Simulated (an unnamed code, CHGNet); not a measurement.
Ladder of methods for the formation enthalpy of 2H MoS2

Reference value: -0.954 eV/atom (measured, 298 K, copied from a table, unchecked, no zero-point or thermal correction, our sources range from -0.954 to -0.812; as tabulated in Wang et al. (2021), doi:10.1038/s41598-021-94550-5).

Question: What do CHGNet-r²SCAN, LDA, PBE, PBEsol give, and how far is each from the reference?

Answer: 
```tsv
level (code)	value (eV/atom)	difference (eV/atom)
CHGNet-r²SCAN	-0.982	-0.028
LDA (unnamed code)	-1.015	-0.061
PBE (unnamed code)	-0.893	+0.061
PBEsol (unnamed code)	-0.973	-0.019
```

The levels aren't ranked against this reference (sources at odds).

The reference isn't brought to a static lattice, while the calculations are for one, so the differences are not the levels' errors alone.  LDA, PBE, PBEsol: runs started with magnetic moments lost them, so the values are for non-magnetic MoS2. LDA: LDA has no dispersion term either, though it tends to give short spacings of layers, chains or molecules. PBE, PBEsol: the cell comes from a level without a dispersion term, which matters for the spacing of layers, chains or molecules. Each level is taken at its own relaxed cell. The unnamed code's density-functional and Hartree–Fock values are scalar-relativistic unless marked +SOC, with PAW data made under PBE.

Machine-learned potentials (CHGNet-r²SCAN) are trained on DFT data: a solid inside that data is no test of them.

Differences are worked out from the printed values.

The unnamed code is a first-principles code.
